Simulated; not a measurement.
# Data sheet: SnS (DFT)

SnS:
```
CELL_PARAMETERS angstrom
      8.43506     0.00000     0.00000
      0.00000     3.90711     0.00000
      0.00000     0.00000     6.25970
ATOMIC_POSITIONS crystal
  Sn 0.48590 0.25000 0.73623
  Sn 0.98590 0.25000 0.76377
  Sn 0.51410 0.75000 0.26377
  Sn 0.01410 0.75000 0.23623
  S  0.67466 0.25000 0.08403
  S  0.17466 0.25000 0.41597
  S  0.32534 0.75000 0.91597
  S  0.82534 0.75000 0.58403
```

Space group Pnma (No. 62); conventional cell a = 8.4351 Å, b = 3.9071 Å, c = 6.2597 Å, α = β = γ = 90.00°.

Method: DFT-r²SCAN with PAW potentials. Geometry: relaxed at this level of theory. Other levels are named where they apply.

**Cell and energy**

```json
{
  "volume_per_atom": "25.79 Å³",
  "density": "4.85 g/cm³",
  "Formation energy from the elements (no fitted shifts)": "-0.46 eV/atom"
}
```

**Electronic structure**

```json
{
  "band_gap": "1.05 eV (indirect)",
  "valence_band_maximum": "on the Y–Γ line, 58 % of the way from Y (k = 0.000, 0.208, 0.000 in fractions of the reciprocal vectors)",
  "conduction_band_minimum": "off the standard path, at k = (0.000, 0.466, 0.414) in fractions of the reciprocal vectors",
  "smallest_direct_gap_on_the_standard_path": "1.43 eV",
  "electron_effective_mass": "0.33, 0.37, 0.71 mₑ (principal values)",
  "Electron effective mass with spin–orbit coupling": "0.34, 0.36, 0.80 mₑ (principal values)",
  "hole_effective_mass": "0.42, 0.42, 0.60 mₑ (principal values)",
  "Hole effective mass with spin–orbit coupling": "0.42, 0.42, 0.59 mₑ (principal values)",
  "HSE06 gap on the r²SCAN cell": "1.27 eV",
  "Gap with spin–orbit coupling": "1.04 eV"
}
```

**Mechanics**

```json
{
 "Bulk modulus (Birch–Murnaghan fit)": "21.9 GPa",
 "Pressure derivative B′": "8.7",
 "Elastic constants (relaxed ions, GPa)": "C11 = 35.6, C22 = 67.4, C33 = 40.6, C12 = 20.4, C13 = 7.4, C23 = 20.5, C44 = 28.0, C55 = 5.5, C66 = 18.6",
 "mechanical_stability": "stable (all eigenvalues of C positive)",
 "hill_bulk_and_shear_moduli": "24.6 and 14.5 GPa",
 "Young's modulus": "36.4 GPa",
 "Poisson's ratio": "0.25",
 "debye_temperature_from_the_elastic_constants": "194 K"
}
```

**Phonons**

```json
{
  "Highest zone-centre frequency (without LO–TO term)": "272 cm⁻¹",
  "zone_centre_stability": "no imaginary mode at Γ"
}
```

**Charges**

```json
{
 "bader_charges": "Sn +1.01, S -1.01 e"
}
```

Measured values beside these (the calculation is for a static lattice, so differences also hold thermal and zero-point effects unless the basis says static lattice):

```tsv
quantity	measured	r²SCAN	basis and source
gap (eV)	1.08	1.05 (1.04 with spin–orbit coupling); HSE06 1.27	compiled measured gap; kind and temperature not stated; temperature not stated; as given in Manish Kothakonda, Aaron D. Kaplan, Eric B. Isaacs et al., ACS Materials Au (2022), arXiv:2208.02841
```

The r²SCAN relaxation kept the symmetry of its start. The volume moved by 53 % from the start of the relaxation. The references are the lowest solids computed at this level, not always the standard phases. Spin–orbit coupling is left out wherever it is not named.

Potentials: the later of the program's two PAW sets.
